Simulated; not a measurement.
Data sheet: CsCl (DFT)

CsCl:
```
CELL_PARAMETERS angstrom
      4.06859     0.00000     0.00000
      0.00000     4.06859     0.00000
      0.00000     0.00000     4.06859
ATOMIC_POSITIONS crystal
  Cs 0.00000 0.00000 0.00000
  Cl 0.50000 0.50000 0.50000
```

Space group Pm-3m (No. 221), CsCl type; conventional cell a = b = c = 4.069 Å, α = β = γ = 90.00°.

Method: PBEsol in a plane-wave PAW code. Geometry: relaxed at this level of theory. Other levels are named where they apply.

Cell and energy:

- Volume per atom: 33.67 Å³
- Density: 4.15 g/cm³
- Formation energy from the elements (no fitted shifts): -1.96 eV/atom

Electronic structure:

- Band gap = 5.23 eV (direct)
- Valence-band maximum = at Γ
- Conduction-band minimum = at Γ
- Electron effective mass, band 1 of 2 at the edge = 1.3 along [100], 0.77 along [110], 0.55 along [111] (mₑ)
- Electron effective mass, band 2 of 2 at the edge = 0.35 along [100], 0.43 along [110], 0.55 along [111] (mₑ)
- Electron effective mass with spin–orbit coupling, band 1 of 2 at the edge = 1.3 along [100], 0.77 along [110], 0.56 along [111] (mₑ)
- Electron effective mass with spin–orbit coupling, band 2 of 2 at the edge = 0.35 along [100], 0.43 along [110], 0.54 along [111] (mₑ)
- Hole effective mass, band 1 of 3 at the edge = 3.5 along [100], 3.5 along [110], 2.9 along [111] (mₑ)
- Hole effective mass, band 2 of 3 at the edge = 3.5 along [100], 2.7 along [110], 2.9 along [111] (mₑ)
- Hole effective mass, band 3 of 3 at the edge = 0.54 along [100], 0.57 along [110], 0.58 along [111] (mₑ)
- Hole effective mass with spin–orbit coupling, band 1 of 2 at the edge = 3.1 along [100], 3.0 along [110], 3.0 along [111] (mₑ)
- Hole effective mass with spin–orbit coupling, band 2 of 2 at the edge = 0.72 along [100], 0.72 along [110], 0.73 along [111] (mₑ)
- HSE06 gap on the PBEsol cell = 6.64 eV
- Gap with spin–orbit coupling = 5.15 eV

Mechanics:

- Bulk modulus (Birch–Murnaghan fit) = 18.5 GPa
- Pressure derivative B′ = 5.3

Measured values beside these (the calculation is for a static lattice, so differences also hold thermal and zero-point effects unless the basis says static lattice):

| quantity | measured | PBEsol | basis and source |
|---|---|---|---|
| B₀ (GPa) | 18.2 | 18.5 | room temperature; as given in arXiv:1605.08080 |
| ΔH_f (eV/atom) | -2.29 | -1.96 | room temperature; 298 K; as given in McBride, Gordon, Reno, NASA TM-4513 (1993) |

Symmetry was held in the PBEsol relaxation. The references are the lowest solids computed at this level, not always the standard phases (solids in place of the gases). Scalar-relativistic: spin–orbit coupling is off unless named, which matters more the heavier the elements.

Potentials: the earlier of the program's two PAW sets. The files were generated under PBE; for other functionals the program regenerates the frozen cores, and for LDA and PBEsol the local potential too.
